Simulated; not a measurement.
**CHOSi (doublet): PBE, BLYP, r2SCAN, B97M-V, PBE0, B3LYP, wB97M-V, B2PLYP over vertical spin and charge gaps, def2-QZVPP**

Aim: run CHOSi (doublet) with these functionals over vertical spin and charge gaps, and hold them against the top wave-function level at the same points.

The runs use an electronic-structure code, Gaussian basis; def2-QZVPP, all electrons in the functionals, frozen cores in the correlation of double hybrids and RPA.

Plan: PBE, BLYP, r2SCAN, B97M-V, PBE0, B3LYP, wB97M-V, B2PLYP, at charge 0, doublet; charge 0, quartet; charge 1, singlet; charge 1, triplet.

2 further runs of the same task are left out: 2 set aside as unsound or not needed.

## (1) The system

The geometry is a PBE0/def2-TZVP stationary point (not a proven minimum).

4 atoms, charge 0, spin multiplicity 2.

Atoms are counted from 1 here; the program's logs count them from 0.

Bond lengths: O1–C2 1.331 Å, O1–Si3 1.857 Å, C2–Si3 1.748 Å, C2–H4 1.085 Å. Angles: C2–O1–Si3 64.0°, O1–C2–Si3 72.8°, O1–C2–H4 121.1°, Si3–C2–H4 166.2°, O1–Si3–C2 43.2°.

As a file:

```xyz
4
charge 0, multiplicity 2
O     0.0000   -0.6689    0.8423
C     0.0000    0.6605    0.7702
Si    0.0000    0.0530   -0.8690
H     0.0000    1.2700    1.6680
```

No dispersion term is added; B97M-V, wB97M-V hold VV10 nonlocal correlation. B3LYP takes the VWN-RPA correlation.

The geometry shown and the zero of energy belong to the point charge 0, doublet. The yardstick, UCCSD(T), and other wave-function levels (R restricted, U unrestricted, valence and pair active spaces) come from earlier runs.

## (2) PBE, charge 0, doublet

Contents of in.yaml:

```yaml
crystal:
  periodic: [false, false, false]
  atoms:
    - {symbol: O, position_ang: [0.000000, -0.668907, 0.842254]}
    - {symbol: C, position_ang: [0.000000, 0.660489, 0.770206]}
    - {symbol: Si, position_ang: [0.000000, 0.053019, -0.869044]}
    - {symbol: H, position_ang: [0.000000, 1.270023, 1.668016]}
basis:
  gaussian: {orbitals: "def2-QZVPP.json"}
magnetization: {spin_polarized: true, initial_magnetization: 1}
hamiltonian: {xc: {name: PBE}}
output: {orbitals: {seedname: orbitals}}
```

Launch:

```console
> dft run in.yaml --threads 1 --pin off --events-out ev --progress --plain --max-ram 2393MiB
```

What it wrote, shortened:

```text
Functional definition: PBE
  name "PBE"
  cite "Perdew, Burke & Ernzerhof, Phys. Rev. Lett. 77, 3865 (1996) doi:10.1103/PhysRevLett.77.3865"
  parent pbe
[...]
764 factors; their error is unknown
[...]
mean field -10969.84807346 eV, -403.1344810696 hartree, gradient 9.5e-6 eV, S^2 0.753113; 1 other end points of the search recorded, 0 dependent functions left out
reference -10969.84811150 eV, -403.1344824677 hartree; 15, 14 occupied and 199, 200 virtual orbitals, 764 factors
Total energy: -10969.84811150 eV, -403.1344824677 hartree
```

Run time: 3 s. Hardware: 1 thread of AMD EPYC 9R45, shared host; peak memory 0.27 GiB.

From the report: ⟨S²⟩ of the determinant 0.753 (pure doublet: 0.75).

## (3) PBE, charge 0, quartet

Edit in.yaml of step 2 so:

```diff
@@ -9,3 +9,3 @@
   gaussian: {orbitals: "def2-QZVPP.json"}
-magnetization: {spin_polarized: true, initial_magnetization: 1}
+magnetization: {spin_polarized: true, initial_magnetization: 3}
 hamiltonian: {xc: {name: PBE}}
```

The command is unchanged.

What it wrote, shortened:

```text
Functional definition: PBE
  name "PBE"
  cite "Perdew, Burke & Ernzerhof, Phys. Rev. Lett. 77, 3865 (1996) doi:10.1103/PhysRevLett.77.3865"
  parent pbe
[...]
764 factors; their error is unknown
[...]
mean field -10966.51615199 eV, -403.0120352139 hartree, gradient 7.1e-5 eV, S^2 3.759690; 5 other end points of the search recorded, 0 dependent functions left out
reference -10966.51619182 eV, -403.0120366776 hartree; 16, 13 occupied and 198, 201 virtual orbitals, 764 factors
Total energy: -10966.51619182 eV, -403.0120366776 hartree
```

Wall time 7 s (1 thread of AMD EPYC 9R45, shared host); peak memory 0.46 GiB.

From the report: ⟨S²⟩ of the determinant 3.760 (pure quartet: 3.75).

From charge 0, doublet: +3.332 eV.

## (4) PBE, charge 1, singlet

Edit in.yaml of step 3 so:

```diff
@@ -9,3 +9,3 @@
   gaussian: {orbitals: "def2-QZVPP.json"}
-magnetization: {spin_polarized: true, initial_magnetization: 3}
+total_charge: 1
 hamiltonian: {xc: {name: PBE}}
```

The command is unchanged.

What it wrote, shortened:

```text
Functional definition: PBE
  name "PBE"
  cite "Perdew, Burke & Ernzerhof, Phys. Rev. Lett. 77, 3865 (1996) doi:10.1103/PhysRevLett.77.3865"
  parent pbe
[...]
764 factors; their error is unknown
[...]
mean field -10961.90279836 eV, -402.8424975951 hartree, gradient 2.3e-5 eV, S^2 0.000000; 2 other end points of the search recorded, 0 dependent functions left out
reference -10961.90283268 eV, -402.8424988565 hartree; 14, 14 occupied and 200, 200 virtual orbitals, 764 factors
Total energy: -10961.90283268 eV, -402.8424988565 hartree
```

It took 2.2 s on 1 thread of AMD EPYC 9R45, shared host.

From charge 0, doublet: +7.945 eV.

## (5) PBE, charge 1, triplet

Edit in.yaml of step 4 so:

```diff
@@ -10,2 +10,3 @@
 total_charge: 1
+magnetization: {spin_polarized: true, initial_magnetization: 2}
 hamiltonian: {xc: {name: PBE}}
```

The command is unchanged.

What it wrote, shortened:

```text
Functional definition: PBE
  name "PBE"
  cite "Perdew, Burke & Ernzerhof, Phys. Rev. Lett. 77, 3865 (1996) doi:10.1103/PhysRevLett.77.3865"
  parent pbe
[...]
764 factors; their error is unknown
[...]
mean field -10959.83588095 eV, -402.7665397814 hartree, gradient 2.5e-5 eV, S^2 2.007099; 4 other end points of the search recorded, 0 dependent functions left out
reference -10959.83591892 eV, -402.7665411769 hartree; 15, 13 occupied and 199, 201 virtual orbitals, 764 factors
Total energy: -10959.83591892 eV, -402.7665411769 hartree
```

It took 5 s on 1 thread of AMD EPYC 9R45, shared host; peak memory 0.42 GiB.

From the report: ⟨S²⟩ of the determinant 2.007 (pure triplet: 2.00).

From charge 0, doublet: +10.012 eV.

## (6) BLYP, charge 0, doublet

Edit in.yaml of step 5 so:

```diff
@@ -9,5 +9,3 @@
   gaussian: {orbitals: "def2-QZVPP.json"}
-total_charge: 1
-magnetization: {spin_polarized: true, initial_magnetization: 2}
-hamiltonian: {xc: {name: PBE}}
-output: {orbitals: {seedname: orbitals}}
+magnetization: {spin_polarized: true, initial_magnetization: 1}
+hamiltonian: {xc: {name: BLYP}}
```

Launched as before.

What it wrote, shortened:

```text
Functional definition: BLYP
  name "BLYP"
  cite "Becke, Phys. Rev. A 38, 3098 (1988) doi:10.1103/PhysRevA.38.3098"
  cite "Lee, Yang & Parr, Phys. Rev. B 37, 785 (1988) doi:10.1103/PhysRevB.37.785"
[...]
764 factors; their error is unknown
[...]
mean field -10976.85274237 eV, -403.3918979041 hartree, gradient 5.4e-6 eV, S^2 0.752691; 1 other end points of the search recorded, 0 dependent functions left out
reference -10976.85302097 eV, -403.3919081423 hartree; 15, 14 occupied and 199, 200 virtual orbitals, 764 factors
Total energy: -10976.85302097 eV, -403.3919081423 hartree
```

It took 3.1 s on 1 thread of AMD EPYC 9R45, shared host; peak memory 0.26 GiB.

From the report: ⟨S²⟩ of the determinant 0.753 (pure doublet: 0.75).

## (7) BLYP, charge 0, quartet

Edit in.yaml of step 6 so:

```diff
@@ -9,3 +9,3 @@
   gaussian: {orbitals: "def2-QZVPP.json"}
-magnetization: {spin_polarized: true, initial_magnetization: 1}
+magnetization: {spin_polarized: true, initial_magnetization: 3}
 hamiltonian: {xc: {name: BLYP}}
```

Launched as before.

What it wrote, shortened:

```text
Functional definition: BLYP
  name "BLYP"
  cite "Becke, Phys. Rev. A 38, 3098 (1988) doi:10.1103/PhysRevA.38.3098"
  cite "Lee, Yang & Parr, Phys. Rev. B 37, 785 (1988) doi:10.1103/PhysRevB.37.785"
[...]
764 factors; their error is unknown
[...]
mean field -10973.38299780 eV, -403.2643871430 hartree, gradient 5.8e-5 eV, S^2 3.758615; 5 other end points of the search recorded, 0 dependent functions left out
reference -10973.38327530 eV, -403.2643973408 hartree; 16, 13 occupied and 198, 201 virtual orbitals, 764 factors
Total energy: -10973.38327530 eV, -403.2643973408 hartree
```

It took 7.5 s on 1 thread of AMD EPYC 9R45, shared host; peak memory 0.46 GiB.

From the report: ⟨S²⟩ of the determinant 3.759 (pure quartet: 3.75).

From charge 0, doublet: +3.470 eV.

## (8) BLYP, charge 1, singlet

Edit in.yaml of step 7 so:

```diff
@@ -9,3 +9,3 @@
   gaussian: {orbitals: "def2-QZVPP.json"}
-magnetization: {spin_polarized: true, initial_magnetization: 3}
+total_charge: 1
 hamiltonian: {xc: {name: BLYP}}
```

Same command.

What it wrote, shortened:

```text
Functional definition: BLYP
  name "BLYP"
  cite "Becke, Phys. Rev. A 38, 3098 (1988) doi:10.1103/PhysRevA.38.3098"
  cite "Lee, Yang & Parr, Phys. Rev. B 37, 785 (1988) doi:10.1103/PhysRevB.37.785"
[...]
764 factors; their error is unknown
[...]
mean field -10969.10500293 eV, -403.1071737312 hartree, gradient 2.4e-5 eV, S^2 0.000000; 2 other end points of the search recorded, 0 dependent functions left out
reference -10969.10526865 eV, -403.1071834962 hartree; 14, 14 occupied and 200, 200 virtual orbitals, 764 factors
Total energy: -10969.10526865 eV, -403.1071834962 hartree
```

It took 2.5 s on 1 thread of AMD EPYC 9R45, shared host.

From charge 0, doublet: +7.748 eV.

## (9) BLYP, charge 1, triplet

Edit in.yaml of step 8 so:

```diff
@@ -10,2 +10,3 @@
 total_charge: 1
+magnetization: {spin_polarized: true, initial_magnetization: 2}
 hamiltonian: {xc: {name: BLYP}}
```

Same command.

What it wrote, shortened:

```text
Functional definition: BLYP
  name "BLYP"
  cite "Becke, Phys. Rev. A 38, 3098 (1988) doi:10.1103/PhysRevA.38.3098"
  cite "Lee, Yang & Parr, Phys. Rev. B 37, 785 (1988) doi:10.1103/PhysRevB.37.785"
[...]
764 factors; their error is unknown
[...]
mean field -10966.93855405 eV, -403.0275582032 hartree, gradient 1.3e-5 eV, S^2 2.006495; 4 other end points of the search recorded, 0 dependent functions left out
reference -10966.93882144 eV, -403.0275680297 hartree; 15, 13 occupied and 199, 201 virtual orbitals, 764 factors
Total energy: -10966.93882144 eV, -403.0275680297 hartree
```

Run time: 4.8 s. Hardware: 1 thread of AMD EPYC 9R45, shared host; peak memory 0.29 GiB.

From the report: ⟨S²⟩ of the determinant 2.006 (pure triplet: 2.00).

From charge 0, doublet: +9.914 eV.

## (10) r2SCAN, charge 0, doublet

Edit in.yaml of step 9 so:

```diff
@@ -9,4 +9,3 @@
   gaussian: {orbitals: "def2-QZVPP.json"}
-total_charge: 1
-magnetization: {spin_polarized: true, initial_magnetization: 2}
-hamiltonian: {xc: {name: BLYP}}
+magnetization: {spin_polarized: true, initial_magnetization: 1}
+hamiltonian: {xc: {name: r2SCAN}}
```

Same command.

What it wrote, shortened:

```text
Functional definition: r2SCAN
  name "r2SCAN"
  cite "Furness, Kaplan, Ning, Perdew & Sun, J. Phys. Chem. Lett. 11, 8208 (2020) doi:10.1021/acs.jpclett.0c02405"
  cite "Furness, Kaplan, Ning, Perdew & Sun, J. Phys. Chem. Lett. 11, 9248 (2020) doi:10.1021/acs.jpclett.0c03077"
  parent r2scan
[...]
764 factors; their error is unknown
[...]
mean field -10974.74232428 eV, -403.3143414698 hartree, gradient 7.8e-5 eV, S^2 0.757846; 0 other end points of the search recorded, 0 dependent functions left out
reference -10974.74233966 eV, -403.3143420350 hartree; 15, 14 occupied and 199, 200 virtual orbitals, 764 factors
Total energy: -10974.74233966 eV, -403.3143420350 hartree
```

It took 3.8 s on 1 thread of AMD EPYC 9R45, shared host; peak memory 0.31 GiB.

From the report: ⟨S²⟩ of the determinant 0.758 (pure doublet: 0.75).

## (11) r2SCAN, charge 0, quartet

Edit in.yaml of step 10 so:

```diff
@@ -9,3 +9,3 @@
   gaussian: {orbitals: "def2-QZVPP.json"}
-magnetization: {spin_polarized: true, initial_magnetization: 1}
+magnetization: {spin_polarized: true, initial_magnetization: 3}
 hamiltonian: {xc: {name: r2SCAN}}
```

The command is unchanged.

What it wrote, shortened:

```text
Functional definition: r2SCAN
  name "r2SCAN"
  cite "Furness, Kaplan, Ning, Perdew & Sun, J. Phys. Chem. Lett. 11, 8208 (2020) doi:10.1021/acs.jpclett.0c02405"
  cite "Furness, Kaplan, Ning, Perdew & Sun, J. Phys. Chem. Lett. 11, 9248 (2020) doi:10.1021/acs.jpclett.0c03077"
  parent r2scan
[...]
764 factors; their error is unknown
[...]
mean field -10971.60522380 eV, -403.1990551536 hartree, gradient 7.6e-5 eV, S^2 3.774527; 4 other end points of the search recorded, 0 dependent functions left out
reference -10971.60523972 eV, -403.1990557387 hartree; 16, 13 occupied and 198, 201 virtual orbitals, 764 factors
Total energy: -10971.60523972 eV, -403.1990557387 hartree
```

Run time: 9.5 s. Hardware: 1 thread of AMD EPYC 9R45, shared host; peak memory 0.48 GiB.

From the report: ⟨S²⟩ of the determinant 3.775 (pure quartet: 3.75).

From charge 0, doublet: +3.137 eV.

## (12) r2SCAN, charge 1, singlet

Edit in.yaml of step 11 so:

```diff
@@ -9,3 +9,3 @@
   gaussian: {orbitals: "def2-QZVPP.json"}
-magnetization: {spin_polarized: true, initial_magnetization: 3}
+total_charge: 1
 hamiltonian: {xc: {name: r2SCAN}}
```

The command is unchanged.

What it wrote, shortened:

```text
Functional definition: r2SCAN
  name "r2SCAN"
  cite "Furness, Kaplan, Ning, Perdew & Sun, J. Phys. Chem. Lett. 11, 8208 (2020) doi:10.1021/acs.jpclett.0c02405"
  cite "Furness, Kaplan, Ning, Perdew & Sun, J. Phys. Chem. Lett. 11, 9248 (2020) doi:10.1021/acs.jpclett.0c03077"
  parent r2scan
[...]
764 factors; their error is unknown
[...]
mean field -10966.67627708 eV, -403.0179197027 hartree, gradient 5.8e-5 eV, S^2 0.000000; 2 other end points of the search recorded, 0 dependent functions left out
reference -10966.67628740 eV, -403.0179200818 hartree; 14, 14 occupied and 200, 200 virtual orbitals, 764 factors
Total energy: -10966.67628740 eV, -403.0179200818 hartree
```

Wall time 3.7 s (1 thread of AMD EPYC 9R45, shared host); peak memory 0.27 GiB.

From charge 0, doublet: +8.066 eV.

## (13) r2SCAN, charge 1, triplet

Edit in.yaml of step 12 so:

```diff
@@ -10,2 +10,3 @@
 total_charge: 1
+magnetization: {spin_polarized: true, initial_magnetization: 2}
 hamiltonian: {xc: {name: r2SCAN}}
```

Same command.

What it wrote, shortened:

```text
Functional definition: r2SCAN
  name "r2SCAN"
  cite "Furness, Kaplan, Ning, Perdew & Sun, J. Phys. Chem. Lett. 11, 8208 (2020) doi:10.1021/acs.jpclett.0c02405"
  cite "Furness, Kaplan, Ning, Perdew & Sun, J. Phys. Chem. Lett. 11, 9248 (2020) doi:10.1021/acs.jpclett.0c03077"
  parent r2scan
[...]
764 factors; their error is unknown
[...]
mean field -10964.71096127 eV, -402.9456956787 hartree, gradient 1.8e-5 eV, S^2 2.020431; 3 other end points of the search recorded, 0 dependent functions left out
reference -10964.71097506 eV, -402.9456961855 hartree; 15, 13 occupied and 199, 201 virtual orbitals, 764 factors
Total energy: -10964.71097506 eV, -402.9456961855 hartree
```

It took 8 s on 1 thread of AMD EPYC 9R45, shared host; peak memory 0.44 GiB.

From the report: ⟨S²⟩ of the determinant 2.020 (pure triplet: 2.00).

From charge 0, doublet: +10.031 eV.

## (14) B97M-V, charge 0, doublet

Edit in.yaml of step 13 so:

```diff
@@ -9,4 +9,3 @@
   gaussian: {orbitals: "def2-QZVPP.json"}
-total_charge: 1
-magnetization: {spin_polarized: true, initial_magnetization: 2}
-hamiltonian: {xc: {name: r2SCAN}}
+magnetization: {spin_polarized: true, initial_magnetization: 1}
+hamiltonian: {xc: {name: B97M-V}}
```

Same command.

What it wrote, shortened:

```text
Functional definition: B97M-V
  name "B97M-V"
  cite "Mardirossian & Head-Gordon, J. Chem. Phys. 142, 074111 (2015) doi:10.1063/1.4907719"
  cite "Becke, J. Chem. Phys. 107, 8554 (1997) doi:10.1063/1.475007"
  cite "Vydrov & Van Voorhis, J. Chem. Phys. 133, 244103 (2010) doi:10.1063/1.3521275"
  # Of w^i u^j: cxij and so on, Table III.
[...]
  gx(w, u) = cx00 + cx01*u + cx02*u^2 + (cx10 + cx11*u)*w
[...]
  gos(w, u) = cos00 + cos01*u + cos03*u^3 + cos10*w + cos32*w^3*u^2
[...]
      + integral(e_c_pw_mod_opposite_spin*gos(b97_w_opposite, b97_u_opposite)) + vv10(b, c)
764 factors; their error is unknown
[...]
mean field -10974.42226453 eV, -403.3025794908 hartree, gradient 5.5e-5 eV, S^2 0.755088; 0 other end points of the search recorded, 0 dependent functions left out
reference -10974.42231904 eV, -403.3025814942 hartree; 15, 14 occupied and 199, 200 virtual orbitals, 764 factors
Total energy: -10974.42231904 eV, -403.3025814942 hartree
```

Wall time 6 s (1 thread of AMD EPYC 9R45, shared host); peak memory 0.36 GiB.

From the report: ⟨S²⟩ of the determinant 0.755 (pure doublet: 0.75).

## (15) B97M-V, charge 0, quartet

Edit in.yaml of step 14 so:

```diff
@@ -9,3 +9,3 @@
   gaussian: {orbitals: "def2-QZVPP.json"}
-magnetization: {spin_polarized: true, initial_magnetization: 1}
+magnetization: {spin_polarized: true, initial_magnetization: 3}
 hamiltonian: {xc: {name: B97M-V}}
```

The command is unchanged.

What it wrote, shortened:

```text
Functional definition: B97M-V
  name "B97M-V"
  cite "Mardirossian & Head-Gordon, J. Chem. Phys. 142, 074111 (2015) doi:10.1063/1.4907719"
  cite "Becke, J. Chem. Phys. 107, 8554 (1997) doi:10.1063/1.475007"
  cite "Vydrov & Van Voorhis, J. Chem. Phys. 133, 244103 (2010) doi:10.1063/1.3521275"
  # Of w^i u^j: cxij and so on, Table III.
[...]
  gx(w, u) = cx00 + cx01*u + cx02*u^2 + (cx10 + cx11*u)*w
[...]
  gos(w, u) = cos00 + cos01*u + cos03*u^3 + cos10*w + cos32*w^3*u^2
[...]
      + integral(e_c_pw_mod_opposite_spin*gos(b97_w_opposite, b97_u_opposite)) + vv10(b, c)
764 factors; their error is unknown
[...]
mean field -10970.91809913 eV, -403.1738037877 hartree, gradient 2.9e-5 eV, S^2 3.764135; 5 other end points of the search recorded, 0 dependent functions left out
reference -10970.91815633 eV, -403.1738058898 hartree; 16, 13 occupied and 198, 201 virtual orbitals, 764 factors
Total energy: -10970.91815633 eV, -403.1738058898 hartree
```

It took 19 s on 1 thread of AMD EPYC 9R45, shared host; peak memory 0.58 GiB.

From the report: ⟨S²⟩ of the determinant 3.764 (pure quartet: 3.75).

From charge 0, doublet: +3.504 eV.

## (16) B97M-V, charge 1, singlet

Edit in.yaml of step 15 so:

```diff
@@ -9,3 +9,3 @@
   gaussian: {orbitals: "def2-QZVPP.json"}
-magnetization: {spin_polarized: true, initial_magnetization: 3}
+total_charge: 1
 hamiltonian: {xc: {name: B97M-V}}
```

The command is unchanged.

What it wrote, shortened:

```text
Functional definition: B97M-V
  name "B97M-V"
  cite "Mardirossian & Head-Gordon, J. Chem. Phys. 142, 074111 (2015) doi:10.1063/1.4907719"
  cite "Becke, J. Chem. Phys. 107, 8554 (1997) doi:10.1063/1.475007"
  cite "Vydrov & Van Voorhis, J. Chem. Phys. 133, 244103 (2010) doi:10.1063/1.3521275"
  # Of w^i u^j: cxij and so on, Table III.
[...]
  gx(w, u) = cx00 + cx01*u + cx02*u^2 + (cx10 + cx11*u)*w
[...]
  gos(w, u) = cos00 + cos01*u + cos03*u^3 + cos10*w + cos32*w^3*u^2
[...]
      + integral(e_c_pw_mod_opposite_spin*gos(b97_w_opposite, b97_u_opposite)) + vv10(b, c)
764 factors; their error is unknown
[...]
mean field -10966.52092712 eV, -403.0122106970 hartree, gradient 2.3e-5 eV, S^2 0.000000; 2 other end points of the search recorded, 0 dependent functions left out
reference -10966.52097688 eV, -403.0122125253 hartree; 14, 14 occupied and 200, 200 virtual orbitals, 764 factors
Total energy: -10966.52097688 eV, -403.0122125253 hartree
```

Run time: 7 s. Hardware: 1 thread of AMD EPYC 9R45, shared host; peak memory 0.29 GiB.

From charge 0, doublet: +7.901 eV.

## (17) B97M-V, charge 1, triplet

Edit in.yaml of step 16 so:

```diff
@@ -10,2 +10,3 @@
 total_charge: 1
+magnetization: {spin_polarized: true, initial_magnetization: 2}
 hamiltonian: {xc: {name: B97M-V}}
```

Same command.

What it wrote, shortened:

```text
Functional definition: B97M-V
  name "B97M-V"
  cite "Mardirossian & Head-Gordon, J. Chem. Phys. 142, 074111 (2015) doi:10.1063/1.4907719"
  cite "Becke, J. Chem. Phys. 107, 8554 (1997) doi:10.1063/1.475007"
  cite "Vydrov & Van Voorhis, J. Chem. Phys. 133, 244103 (2010) doi:10.1063/1.3521275"
  # Of w^i u^j: cxij and so on, Table III.
[...]
  gx(w, u) = cx00 + cx01*u + cx02*u^2 + (cx10 + cx11*u)*w
[...]
  gos(w, u) = cos00 + cos01*u + cos03*u^3 + cos10*w + cos32*w^3*u^2
[...]
      + integral(e_c_pw_mod_opposite_spin*gos(b97_w_opposite, b97_u_opposite)) + vv10(b, c)
764 factors; their error is unknown
[...]
mean field -10964.27570369 eV, -402.9297002576 hartree, gradient 3.1e-5 eV, S^2 2.012622; 3 other end points of the search recorded, 0 dependent functions left out
reference -10964.27575944 eV, -402.9297023063 hartree; 15, 13 occupied and 199, 201 virtual orbitals, 764 factors
Total energy: -10964.27575944 eV, -402.9297023063 hartree
```

Wall time 11 s (1 thread of AMD EPYC 9R45, shared host); peak memory 0.37 GiB.

From the report: ⟨S²⟩ of the determinant 2.013 (pure triplet: 2.00).

From charge 0, doublet: +10.147 eV.

## (18) PBE0, charge 0, doublet

Edit in.yaml of step 17 so:

```diff
@@ -9,4 +9,4 @@
   gaussian: {orbitals: "def2-QZVPP.json"}
-total_charge: 1
-magnetization: {spin_polarized: true, initial_magnetization: 2}
-hamiltonian: {xc: {name: B97M-V}}
+magnetization: {spin_polarized: true, initial_magnetization: 1}
+hamiltonian: {xc: {name: PBE0}}
+output: {orbitals: {seedname: orbitals}}
```

The command is unchanged.

What it wrote, shortened:

```text
Functional definition: PBE0
  name "PBE0"
  cite "Adamo & Barone, J. Chem. Phys. 110, 6158 (1999) doi:10.1063/1.478522"
  cite "Perdew, Burke & Ernzerhof, Phys. Rev. Lett. 77, 3865 (1996) doi:10.1103/PhysRevLett.77.3865"
  parent pbe
[...]
784 factors; their error is unknown
[...]
mean field -10970.27471535 eV, -403.1501598698 hartree, gradient 4.5e-5 eV, S^2 0.755159; 0 other end points of the search recorded, 0 dependent functions left out
reference -10970.27474378 eV, -403.1501609145 hartree; 15, 14 occupied and 199, 200 virtual orbitals, 784 factors
Total energy: -10970.27474378 eV, -403.1501609145 hartree
```

Run time: 2.9 s. Hardware: 1 thread of AMD EPYC 9R45, shared host; peak memory 0.44 GiB.

From the report: ⟨S²⟩ of the determinant 0.755 (pure doublet: 0.75).

## (19) PBE0, charge 0, quartet

Edit in.yaml of step 18 so:

```diff
@@ -9,3 +9,3 @@
   gaussian: {orbitals: "def2-QZVPP.json"}
-magnetization: {spin_polarized: true, initial_magnetization: 1}
+magnetization: {spin_polarized: true, initial_magnetization: 3}
 hamiltonian: {xc: {name: PBE0}}
```

Same command.

What it wrote, shortened:

```text
Functional definition: PBE0
  name "PBE0"
  cite "Adamo & Barone, J. Chem. Phys. 110, 6158 (1999) doi:10.1063/1.478522"
  cite "Perdew, Burke & Ernzerhof, Phys. Rev. Lett. 77, 3865 (1996) doi:10.1103/PhysRevLett.77.3865"
  parent pbe
[...]
784 factors; their error is unknown
[...]
mean field -10967.01314668 eV, -403.0302994322 hartree, gradient 3.6e-5 eV, S^2 3.768343; 3 other end points of the search recorded, 0 dependent functions left out
reference -10967.01317661 eV, -403.0303005318 hartree; 16, 13 occupied and 198, 201 virtual orbitals, 784 factors
Total energy: -10967.01317661 eV, -403.0303005318 hartree
```

Wall time 3.8 s (1 thread of AMD EPYC 9R45, shared host); peak memory 0.44 GiB.

From the report: ⟨S²⟩ of the determinant 3.768 (pure quartet: 3.75).

From charge 0, doublet: +3.262 eV.

(Continued in part 2 of 2.)
